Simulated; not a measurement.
# PF (triplet): correlated methods under varied settings at distance F1–P2 = 1.897 Å

Aim: run PF (triplet) at one geometry under a spread of methods and options, and see what each costs and gives.

Computed with an electronic-structure code, Gaussian basis. Level: the settings change from run to run.

21 further runs of the same task are left out: 3 for a known fault of the program, 14 that didn't finish, 4 set aside as unsound or not needed. Runs told in other sessions of the task aren't counted.

### Step 1. The geometry

The geometry derives from a PBE0/def2-TZVP stationary point (not a proven minimum). One bond is set to the value named and the two fragments are kept rigid.

2 atoms, charge 0, spin multiplicity 3.

Atoms are counted from 1 here; the program's logs count them from 0.

No contacts short enough for the rule that draws bonds.

### Step 2. MP2 on ROHF/6-31G

Input file in.yaml:

```yaml
crystal:
  periodic: [false, false, false]
  atoms:
    - {symbol: F, position_ang: [0.000000, 0.000000, 0.000000]}
    - {symbol: P, position_ang: [0.000000, 0.000000, 1.897000]}
basis:
  gaussian: {orbitals: 6-31G}
magnetization: {spin_polarized: false, initial_magnetization: 2}
correlation: {method: mp2, electrons: valence}
```

Launch:

```
dft run in.yaml --threads 1 --pin off --events-out ev --progress --plain --max-ram 2393MiB
```

Log:

```text
Functional definition: HF
  name "HF"
  cite "Fock, Z. Phys. 61, 126 (1930) doi:10.1007/BF01340294"
  parent pbe
  exchange = exact_x
  correlation = 0
217 factors; integrals over basis functions are off by at most 2.2e-4 eV
mean field evaluation 1: about -11973.3429 eV, gradient 2.6e1 eV
mean field evaluation 2: about -11973.3451 eV, gradient 2.6e1 eV
mean field evaluation 4: about -11975.0872 eV, gradient 2.3e0 eV
mean field evaluation 8: about -11975.1263 eV, gradient 3.2e-1 eV
mean field -11975.12683766 eV, -440.0777942513 hartree, gradient 3.0e-6 eV, S^2 2.000000; 0 other end points of the search recorded, 0 dependent functions left out
mean field evaluation 16: about -11973.6664 eV, gradient 1.7e1 eV
6 core orbitals not correlated: weight in the atoms' cores, before any rotation towards them, 1.000 or more for the frozen orbitals, at most 0.000 for the correlated occupied ones
reference -11975.12683766 eV, -440.0777942513 hartree; 7, 5 occupied and 9, 11 virtual orbitals, 217 factors
second order -4.40125079 eV of doubles, -0.03417841 eV of singles
Total energy: -11979.56226686 eV, -440.2407932681 hartree
```


### Step 3. MRCISD+Q(relaxed)(2,9)/6-31G

in.yaml, as its differences from that of step 2:

```diff
@@ -8,2 +8,2 @@
 magnetization: {spin_polarized: false, initial_magnetization: 2}
-correlation: {method: mp2, electrons: valence}
+correlation: {method: fic_mrcisd_q_relaxed, electrons: outside_noble_gas, active_space: {window: {electrons: 2, orbitals: 9}}}
```

Launched as before.

Log:

```text
Functional definition: HF
  name "HF"
  cite "Fock, Z. Phys. 61, 126 (1930) doi:10.1007/BF01340294"
  parent pbe
  exchange = exact_x
  correlation = 0
217 factors; integrals over basis functions are off by at most 2.2e-4 eV
mean field evaluation 1: about -11973.3429 eV, gradient 2.6e1 eV
mean field evaluation 2: about -11973.3451 eV, gradient 2.6e1 eV
mean field evaluation 4: about -11975.0872 eV, gradient 2.3e0 eV
mean field evaluation 8: about -11975.1263 eV, gradient 3.2e-1 eV
mean field -11975.12683766 eV, -440.0777942513 hartree, gradient 3.0e-6 eV, S^2 2.000000; 0 other end points of the search recorded, 0 dependent functions left out
reference -11975.12683766 eV, -440.0777942513 hartree; 13, 11 occupied and 9, 11 virtual orbitals, 217 factors
state -11975.15552279 eV, -440.0788484104 hartree
contracted CI cycle   1: correlation 0.00000000 eV, 0.0000000000 hartree, residual 2.12e1 eV
contracted CI cycle   2: correlation -4.07037008 eV, -0.1495833415 hartree, residual 3.41e0 eV
contracted CI cycle   3: correlation -4.28053558 eV, -0.1573067811 hartree, residual 1.37e0 eV
contracted CI cycle   4: correlation -4.30931135 eV, -0.1583642711 hartree, residual 4.34e-1 eV
contracted CI cycle   5: correlation -4.31375584 eV, -0.1585276033 hartree, residual 1.56e-1 eV
contracted CI cycle   6: correlation -4.31421290 eV, -0.1585443997 hartree, residual 5.97e-2 eV
contracted CI cycle   7: correlation -4.31428064 eV, -0.1585468893 hartree, residual 1.87e-2 eV
contracted CI cycle   8: correlation -4.31428981 eV, -0.1585472263 hartree, residual 8.86e-3 eV
contracted CI cycle   9: correlation -4.31429117 eV, -0.1585472761 hartree, residual 3.00e-3 eV
contracted CI cycle  10: correlation -4.31429132 eV, -0.1585472817 hartree, residual 9.19e-4 eV
state -11975.15552279 eV, -440.0788484104 hartree; corrected -11979.75771612 eV, -440.2479758960 hartree
WARN: 5 active orbitals are nearly empty or full. The corrections depend on them more than the energy does, and are more stable in an active space without them
Total energy: -11979.75771612 eV, -440.2479758960 hartree
```


From the report: 18 determinants; active occupations 1.00, 1.00, 0.00, 0.00, 0.00, 0.00, 0.00, 0.00, 0.00. The report marks this result as in doubt.

### Step 4. CASSCF(8,6)/cc-pVDZ

Input file in.yaml:

```yaml
crystal:
  periodic: [false, false, false]
  atoms:
    - {symbol: F, position_ang: [0.000000, 0.000000, 0.000000]}
    - {symbol: P, position_ang: [0.000000, 0.000000, 1.897000]}
basis:
  gaussian: {orbitals: cc-pVDZ}
magnetization: {spin_polarized: false, initial_magnetization: 2}
hamiltonian: {pseudopotentials: {relativity: scalar}}
correlation: {active_space: {window: {electrons: 8, orbitals: 6}}}
accuracy: high
scf: {lower_state_search: light}
```

Launched as before.

Log:

```text
Functional definition: HF
  name "HF"
  cite "Fock, Z. Phys. 61, 126 (1930) doi:10.1007/BF01340294"
  parent pbe
  exchange = exact_x
  correlation = 0
582 factors; integrals over basis functions are off by at most 2.9e-9 eV
mean field evaluation 1: about -11996.7969 eV, gradient 2.7e1 eV
mean field evaluation 2: about -11996.8166 eV, gradient 2.7e1 eV
mean field evaluation 4: about -11998.5572 eV, gradient 2.3e0 eV
mean field evaluation 8: about -11998.5960 eV, gradient 2.6e-1 eV
mean field evaluation 16: about -11998.5965 eV, gradient 1.8e-8 eV
mean field -11998.59646502 eV, -440.9402871488 hartree, gradient 2.2e-8 eV, S^2 2.000000; 0 other end points of the search recorded, 0 dependent functions left out
reference -11998.59646502 eV, -440.9402871488 hartree; 13, 11 occupied and 19, 21 virtual orbitals, 582 factors
state -11999.61517468 eV, -440.9777240383 hartree
Total energy: -11999.61517468 eV, -440.9777240383 hartree
Relativity: scalar
```


From the report: 225 determinants; active occupations 1.99, 1.99, 1.94, 1.01, 1.01, 0.06.

### Step 5. CASSCF(2,7)/def2-SVP

Input file in.yaml:

```yaml
crystal:
  periodic: [false, false, false]
  atoms:
    - {symbol: F, position_ang: [0.000000, 0.000000, 0.000000]}
    - {symbol: P, position_ang: [0.000000, 0.000000, 1.897000]}
basis:
  gaussian: {orbitals: def2-SVP}
magnetization: {spin_polarized: false, initial_magnetization: 2}
correlation: {active_space: {window: {electrons: 2, orbitals: 7}, states: [{multiplicity: 3, weights: [1, 0.5]}]}}
scf: {lower_state_search: full}
output: {forces: true}
```

Launched as before.

Log:

```text
Functional definition: HF
  name "HF"
  cite "Fock, Z. Phys. 61, 126 (1930) doi:10.1007/BF01340294"
  parent pbe
  exchange = exact_x
  correlation = 0
477 factors; integrals over basis functions are off by at most 1.4e-7 eV
mean field evaluation 1: about -11969.3705 eV, gradient 2.7e1 eV
mean field evaluation 2: about -11969.3890 eV, gradient 2.7e1 eV
mean field evaluation 4: about -11971.0922 eV, gradient 2.4e0 eV
mean field evaluation 8: about -11971.1251 eV, gradient 2.5e-1 eV
mean field evaluation 16: about -11960.5433 eV, gradient 1.8e1 eV
mean field evaluation 32: about -11963.8324 eV, gradient 4.1e1 eV
mean field evaluation 64: about -11971.1255 eV, gradient 7.0e-2 eV
mean field evaluation 96: about -11967.5606 eV, gradient 1.8e0 eV
mean field evaluation 128: about -11967.6091 eV, gradient 2.9e-2 eV
mean field -11971.12552016 eV, -439.9307485457 hartree, gradient 1.5e-6 eV, S^2 2.000000; 5 other end points of the search recorded, 0 dependent functions left out
reference -11971.12552016 eV, -439.9307485457 hartree; 13, 11 occupied and 19, 21 virtual orbitals, 477 factors
state -11971.24530598 eV, -439.9351505932 hartree
state -11967.59045749 eV, -439.8008373887 hartree
the calculation of the forces begins
Total energy: -11970.02702315 eV, -439.8903795250 hartree
Atom 0 at     0.000000     0.000000     0.000000 Å, force    -0.000000     0.000000     3.479058 eV/Å
Atom 1 at     0.000000     0.000000     1.897000 Å, force     0.000000    -0.000000    -3.479058 eV/Å
Dipole moment:     0.000000     0.000000     0.723056 e Å
```


From the report: 49 determinants; active occupations (of the averaged states) 1.00, 0.66, 0.33, 0.00, 0.00, 0.00, 0.00.

### Step 6. MRCISD+Q(6,5)/6-31G

Input file in.yaml:

```yaml
crystal:
  periodic: [false, false, false]
  atoms:
    - {symbol: F, position_ang: [0.000000, 0.000000, 0.000000]}
    - {symbol: P, position_ang: [0.000000, 0.000000, 1.897000]}
basis:
  gaussian: {orbitals: 6-31G, point_charges: [{charge: -1.00, position_ang: [4.366, -0.764, -0.583]}]}
magnetization: {spin_polarized: false, initial_magnetization: 2}
hamiltonian: {pseudopotentials: {relativity: scalar}}
correlation: {method: fic_mrcisd_q, electrons: all, active_space: {window: {electrons: 6, orbitals: 5}}}
```

Same command.

Log:

```text
Functional definition: HF
  name "HF"
  cite "Fock, Z. Phys. 61, 126 (1930) doi:10.1007/BF01340294"
  parent pbe
  exchange = exact_x
  correlation = 0
220 factors; integrals over basis functions are off by at most 2.1e-4 eV
mean field evaluation 1: about -11995.3861 eV, gradient 2.6e1 eV
mean field evaluation 2: about -11995.3882 eV, gradient 2.6e1 eV
mean field evaluation 4: about -11997.1067 eV, gradient 2.4e0 eV
mean field evaluation 8: about -11997.1523 eV, gradient 3.9e-2 eV
mean field -11997.15228900 eV, -440.8872146589 hartree, gradient 1.2e-6 eV, S^2 2.000000; 0 other end points of the search recorded, 0 dependent functions left out
reference -11997.15228900 eV, -440.8872146589 hartree; 13, 11 occupied and 9, 11 virtual orbitals, 220 factors
state -11998.19273155 eV, -440.9254502175 hartree
contracted CI cycle   1: correlation 0.00000000 eV, 0.0000000000 hartree, residual 2.06e1 eV
contracted CI cycle   2: correlation -3.34328943 eV, -0.1228636205 hartree, residual 3.80e0 eV
contracted CI cycle   3: correlation -3.53819233 eV, -0.1300261698 hartree, residual 1.27e0 eV
contracted CI cycle   4: correlation -3.56063673 eV, -0.1308509864 hartree, residual 4.38e-1 eV
contracted CI cycle   5: correlation -3.56449875 eV, -0.1309929130 hartree, residual 2.42e-1 eV
contracted CI cycle   6: correlation -3.56542700 eV, -0.1310270254 hartree, residual 1.06e-1 eV
contracted CI cycle   7: correlation -3.56560787 eV, -0.1310336725 hartree, residual 4.21e-2 eV
contracted CI cycle   8: correlation -3.56563565 eV, -0.1310346934 hartree, residual 1.81e-2 eV
contracted CI cycle   9: correlation -3.56564036 eV, -0.1310348664 hartree, residual 6.25e-3 eV
contracted CI cycle  10: correlation -3.56564083 eV, -0.1310348838 hartree, residual 1.91e-3 eV
state -11998.19273155 eV, -440.9254502175 hartree; corrected -12001.92846854 eV, -441.0627360197 hartree
Total energy: -12001.92846854 eV, -441.0627360197 hartree
Relativity: scalar
```


From the report: 100 determinants; active occupations 1.99, 1.93, 1.01, 1.00, 0.07.

(Continued in part 2 of 2.)

Run times: 9 timed runs behind this (inputs of 2 atoms) took 0.09 to 2.4 s of wall time each (median 0.84 s), on one thread of Arm Neoverse V2. Among them: MP2/6-31G, 0.12 s. The hosts were shared, so the times are rough. The program was a development build.
